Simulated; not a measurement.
# Si2H6 (singlet): one geometry, many settings at a displaced geometry (v2)

Aim: run Si2H6 (singlet) at one geometry under a spread of methods and options, and see what each costs and gives.

Program: an electronic-structure code, Gaussian basis. Level of theory: the settings change from run to run. These are calculated values, not measurements.

9 further runs of the same task are left out: 3 that didn't finish, 6 set aside as unsound or not needed.

**1. The geometry**

The geometry is a PBE0/def2-TZVP stationary point (not a proven minimum) with its atoms shifted at random (size 0.100 Å).

8 atoms, charge 0, spin multiplicity 1.

Atoms are counted from 1 here; the program's logs count them from 0.

Bond lengths: Si1–Si2 2.175 Å, Si1–H3 1.499 Å, Si1–H4 1.546 Å, Si1–H5 1.639 Å, Si2–H6 1.644 Å, Si2–H7 1.420 Å, Si2–H8 1.501 Å. Angles: Si2–Si1–H3 113.5°, Si2–Si1–H4 109.6°, Si2–Si1–H5 112.8°, H3–Si1–H4 108.8°, H3–Si1–H5 107.0°, H4–Si1–H5 104.7°, Si1–Si2–H6 115.2°, Si1–Si2–H7 113.9°, Si1–Si2–H8 114.2°, H6–Si2–H7 103.5°, H6–Si2–H8 103.4°, H7–Si2–H8 105.3°.

**2. HF/def2-mTZVP**

Contents of in.yaml:

```yaml
crystal:
  periodic: [false, false, false]
  atoms:
    - {symbol: Si, position_ang: [-1.089987, -0.002998, -0.003992]}
    - {symbol: Si, position_ang: [1.085339, 0.014849, 0.007812]}
    - {symbol: H, position_ang: [-1.700124, 1.366006, 0.008097]}
    - {symbol: H, position_ang: [-1.608619, -0.789534, 1.221468]}
    - {symbol: H, position_ang: [-1.711522, -0.793559, -1.297895]}
    - {symbol: H, position_ang: [1.797422, -1.464768, -0.074748]}
    - {symbol: H, position_ang: [1.650794, 0.590703, 1.176635]}
    - {symbol: H, position_ang: [1.701581, 0.760936, -1.139986]}
basis:
  gaussian: {orbitals: def2-mTZVP}
magnetization: {spin_polarized: false}
hamiltonian: {xc: hf}
output: {orbitals: {seedname: orbitals}}
```

Started as:

```
$ dft run in.yaml --threads 1 --pin off --events-out ev --progress --plain --max-ram 2393MiB
```

Output:

```text
Functional definition: HF
  name "HF"
  cite "Fock, Z. Phys. 61, 126 (1930) doi:10.1007/BF01340294"
  parent pbe
  exchange = exact_x
  correlation = 0
584 factors; integrals over basis functions are off by at most 1.1e-3 eV
mean field evaluation 1: about -15817.1449 eV, gradient 1.3e1 eV
mean field evaluation 2: about -15817.1449 eV, gradient 1.3e1 eV
mean field evaluation 4: about -15818.2260 eV, gradient 5.3e-1 eV
mean field evaluation 8: about -15818.2278 eV, gradient 5.5e-6 eV
mean field -15818.22781890 eV, -581.3091503645 hartree, gradient 5.7e-6 eV, S^2 0.000000; 0 other end points of the search recorded, 0 dependent functions left out
reference -15818.22781890 eV, -581.3091503645 hartree; 17, 17 occupied and 45, 45 virtual orbitals, 584 factors
Total energy: -15818.22781890 eV, -581.3091503645 hartree
```

Wall time 0.33 s (1 thread of Arm Neoverse V1, shared host).

**3. BCCD on RHF/6-31G**

in.yaml, as its differences from that of step 2:

```diff
@@ -12,5 +12,5 @@
 basis:
-  gaussian: {orbitals: def2-mTZVP}
+  gaussian: {orbitals: 6-31G}
 magnetization: {spin_polarized: false}
-hamiltonian: {xc: hf}
-output: {orbitals: {seedname: orbitals}}
+correlation: {method: bccd, electrons: valence}
+scf: {lower_state_search: off}
```

The command is unchanged.

Output, shortened:

```text
Functional definition: HF
  name "HF"
  cite "Fock, Z. Phys. 61, 126 (1930) doi:10.1007/BF01340294"
  parent pbe
[...]
472 factors; integrals over basis functions are off by at most 1.9e-4 eV
[...]
mean field -15814.96995580 eV, -581.1894261040 hartree, gradient 9.2e-6 eV, S^2 0.000000; 0 other end points of the search recorded, 0 dependent functions left out
10 core orbitals not correlated: weight in the atoms' cores, before any rotation towards them, 1.000 or more for the frozen orbitals, at most 0.000 for the correlated occupied ones
reference -15814.96995580 eV, -581.1894261040 hartree; 7, 7 occupied and 21, 21 virtual orbitals, 472 factors
second order -3.16273509 eV of doubles, -0.00000000 eV of singles
cycle   1  -3.91421357 eV  change   -7.5e-1 eV  update   7.3e-2
[...]
cycle   9  -4.27851038 eV  change    4.1e-6 eV  update   2.2e-6
Total energy: -15819.24846618 eV, -581.3466584603 hartree
Checks for a lower state left out: stability, starts, cluster_reference, orbital_swaps, neighbouring_geometries, increment
```

It took 0.39 s on 1 thread of Arm Neoverse V1, shared host.

From the report: correlation -4.2785 eV; largest double amplitude 0.04.

**4. CCSDT on RHF/STO-3G**

in.yaml, as its differences from that of step 3:

```diff
@@ -12,5 +12,4 @@
 basis:
-  gaussian: {orbitals: 6-31G}
+  gaussian: {orbitals: STO-3G}
 magnetization: {spin_polarized: false}
-correlation: {method: bccd, electrons: valence}
-scf: {lower_state_search: off}
+correlation: {method: ccsdt, electrons: outside_noble_gas}
```

Launched as before.

Output, shortened:

```text
Functional definition: HF
  name "HF"
  cite "Fock, Z. Phys. 61, 126 (1930) doi:10.1007/BF01340294"
  parent pbe
[...]
425 factors; integrals over basis functions are off by at most 3.0e-8 eV
[...]
mean field -15637.06837384 eV, -574.6516635530 hartree, gradient 1.3e-6 eV, S^2 0.000000; 1 other end points of the search recorded, 0 dependent functions left out
10 core orbitals not correlated: weight in the atoms' cores, before any rotation towards them, 1.000 or more for the frozen orbitals, at most 0.000 for the correlated occupied ones
reference -15637.06837384 eV, -574.6516635530 hartree; 7, 7 occupied and 7, 7 virtual orbitals, 425 factors
second order -2.42393125 eV of doubles, -0.00000000 eV of singles
cycle   1  -3.18931460 eV  change   -7.7e-1 eV  update   7.6e-2
[...]
cycle  10  -3.66281483 eV  change    1.6e-6 eV  update   8.7e-7
Total energy: -15640.73118867 eV, -574.7862695151 hartree
```

Wall time 0.27 s (1 thread of Arm Neoverse V1, shared host).

From the report: correlation -3.6628 eV; T1 0.004; largest double amplitude 0.06.

**5. BCCD/6-31G**

in.yaml, as its differences from that of step 4:

```diff
@@ -12,4 +12,6 @@
 basis:
-  gaussian: {orbitals: STO-3G}
+  gaussian: {orbitals: 6-31G}
 magnetization: {spin_polarized: false}
-correlation: {method: ccsdt, electrons: outside_noble_gas}
+hamiltonian: {xc: {name: PBE}}
+correlation: {method: bccd, electrons: outside_noble_gas}
+accuracy: high
```

Launched as before.

Output, shortened:

```text
Functional definition: PBE
  name "PBE"
  cite "Perdew, Burke & Ernzerhof, Phys. Rev. Lett. 77, 3865 (1996) doi:10.1103/PhysRevLett.77.3865"
  parent pbe
[...]
932 factors; integrals over basis functions are off by at most 3.9e-9 eV
[...]
mean field -15841.02245550 eV, -582.1468378089 hartree, gradient 4.6e-8 eV, S^2 0.000000; 0 other end points of the search recorded, 0 dependent functions left out
10 core orbitals not correlated: weight in the atoms' cores, before any rotation towards them, 1.000 or more for the frozen orbitals, at most 0.000 for the correlated occupied ones
reference -15814.52248844 eV, -581.1729819818 hartree; 7, 7 occupied and 21, 21 virtual orbitals, 932 factors
second order -3.31707889 eV of doubles, -0.26627172 eV of singles
cycle   1  -4.25085944 eV  change   -6.9e-1 eV  update   6.9e-2
[...]
cycle  19  -4.58678929 eV  change  -3.9e-10 eV  update   1.1e-9
Total energy: -15819.10927773 eV, -581.3415433791 hartree
```

It took 4 s on 1 thread of Arm Neoverse V1, shared host.

From the report: correlation -4.5868 eV; largest double amplitude 0.04.

**6. MP2 on RHF/cc-pVDZ**

in.yaml, as its differences from that of step 5:

```diff
@@ -12,6 +12,5 @@
 basis:
-  gaussian: {orbitals: 6-31G}
+  gaussian: {orbitals: cc-pVDZ}
 magnetization: {spin_polarized: false}
-hamiltonian: {xc: {name: PBE}}
-correlation: {method: bccd, electrons: outside_noble_gas}
-accuracy: high
+correlation: {method: mp2, electrons: valence}
+output: {forces: true}
```

Launched as before.

Output, shortened:

```text
Functional definition: HF
  name "HF"
  cite "Fock, Z. Phys. 61, 126 (1930) doi:10.1007/BF01340294"
  parent pbe
[...]
622 factors; integrals over basis functions are off by at most 1.1e-3 eV
[...]
mean field -15818.28157383 eV, -581.3111258217 hartree, gradient 1.7e-6 eV, S^2 0.000000; 0 other end points of the search recorded, 0 dependent functions left out
10 core orbitals not correlated: weight in the atoms' cores, before any rotation towards them, 1.000 or more for the frozen orbitals, at most 0.000 for the correlated occupied ones
reference -15818.28157383 eV, -581.3111258217 hartree; 7, 7 occupied and 49, 49 virtual orbitals, 622 factors
second order -5.88688563 eV of doubles, -0.00000000 eV of singles
[...]
Total energy: -15824.16845945 eV, -581.5274648783 hartree
Atom 0 at    -1.089987    -0.002998    -0.003992 Å, force    -4.083218    -1.538481    -0.838690 eV/Å
Atom 1 at     1.085339     0.014849     0.007812 Å, force     3.797208    -2.199981    -1.515099 eV/Å
Atom 2 at    -1.700124     1.366006     0.008097 Å, force     0.163233    -0.133325     0.027577 eV/Å
Atom 3 at    -1.608619    -0.789534     1.221468 Å, force     0.319171     0.529408    -0.656176 eV/Å
Atom 4 at    -1.711522    -0.793559    -1.297895 Å, force     0.877402     1.007669     1.514648 eV/Å
Atom 5 at     1.797422    -1.464768    -0.074748 Å, force    -1.156421     1.680539     0.087058 eV/Å
Atom 6 at     1.650794     0.590703     1.176635 Å, force     0.359561     0.678840     1.344923 eV/Å
Atom 7 at     1.701581     0.760936    -1.139986 Å, force    -0.276935    -0.024670     0.035758 eV/Å
Dipole moment:    -0.037510     0.087358     0.037344 e Å
```

Run time: 1.1 s. Hardware: 1 thread of Arm Neoverse V1, shared host.

**7. CISD/cc-pVDZ**

in.yaml, as its differences from that of step 6:

```diff
@@ -13,4 +13,4 @@
   gaussian: {orbitals: cc-pVDZ}
-magnetization: {spin_polarized: false}
-correlation: {method: mp2, electrons: valence}
+correlation: {active_space: {ras: {orbitals: [7, 0, 49], electrons: 14, max_holes: 2, max_particles: 2}, fixed_orbitals: true}}
+scf: {lower_state_search: off}
 output: {forces: true}
```

The command is unchanged.

Output, shortened:

```text
Functional definition: HF
  name "HF"
  cite "Fock, Z. Phys. 61, 126 (1930) doi:10.1007/BF01340294"
  parent pbe
[...]
622 factors; integrals over basis functions are off by at most 1.1e-3 eV
[...]
mean field -15818.28157383 eV, -581.3111258217 hartree, gradient 1.7e-6 eV, S^2 0.000000; 0 other end points of the search recorded, 0 dependent functions left out
reference -15818.28157383 eV, -581.3111258217 hartree; 17, 17 occupied and 49, 49 virtual orbitals, 622 factors
state -15824.86003716 eV, -581.5528798903 hartree
[...]
Total energy: -15824.86003716 eV, -581.5528798903 hartree
Atom 0 at    -1.089987    -0.002998    -0.003992 Å, force    -4.154882    -1.537210    -0.830913 eV/Å
Atom 1 at     1.085339     0.014849     0.007812 Å, force     3.884348    -2.181869    -1.508771 eV/Å
Atom 2 at    -1.700124     1.366006     0.008097 Å, force     0.171072    -0.153283     0.027124 eV/Å
Atom 3 at    -1.608619    -0.789534     1.221468 Å, force     0.321957     0.539632    -0.668402 eV/Å
Atom 4 at    -1.711522    -0.793559    -1.297895 Å, force     0.879329     1.013192     1.520058 eV/Å
Atom 5 at     1.797422    -1.464768    -0.074748 Å, force    -1.161822     1.683828     0.087271 eV/Å
Atom 6 at     1.650794     0.590703     1.176635 Å, force     0.346974     0.668672     1.324963 eV/Å
Atom 7 at     1.701581     0.760936    -1.139986 Å, force    -0.286976    -0.032961     0.048670 eV/Å
Dipole moment:    -0.037996     0.091520     0.039089 e Å
Checks for a lower state left out: starts, cluster_reference, orbital_swaps, neighbouring_geometries, increment
```

Run time: 9.5 s. Hardware: 1 thread of Arm Neoverse V1, shared host; peak memory 0.48 GiB.

From the report: 167,728 determinants.

**8. All runs side by side**

Where basis and cores are those of an earlier RCCSDT(Q)/cc-pVDZ run (-15825.8154 eV), and the state is the same kind, the miss against it is given.

| level | correlated | functions | energy (eV) | from RCCSDT(Q) (meV) | time |
| --- | --- | --- | --- | --- | --- |
| HF/def2-mTZVP |  | 62 | -15818.2278 |  | 0.33 s |
| BCCD on RHF/6-31G | valence | 38 | -15819.2485 |  | 0.39 s |
| CCSDT on RHF/STO-3G | outside noble gas | 24 | -15640.7312 |  | 0.27 s |
| BCCD/6-31G (on PBE orbitals) | outside noble gas | 38 | -15819.1093 |  | 4 s |
| MP2 on RHF/cc-pVDZ | valence | 66 | -15824.1685 | 1646.9 | 1.1 s |
| CISD/cc-pVDZ | outside noble gas | 66 | -15824.8600 | 955.3 | 9.5 s |

**9. Results**

| quantity | value |
| --- | --- |
| runs | 6 |
| quickest | CCSDT on RHF/STO-3G, 0.27 s |
| slowest | CISD/cc-pVDZ, 9.5 s |

**Reading.** Total energies in different bases, with other cores or another treatment of relativity can't be set against each other. CISD/cc-pVDZ took 35 times as long as CCSDT on RHF/STO-3G; the jobs differ in more than the method. Among the correlated runs with a miss given, it spans +955 to +1647 meV.
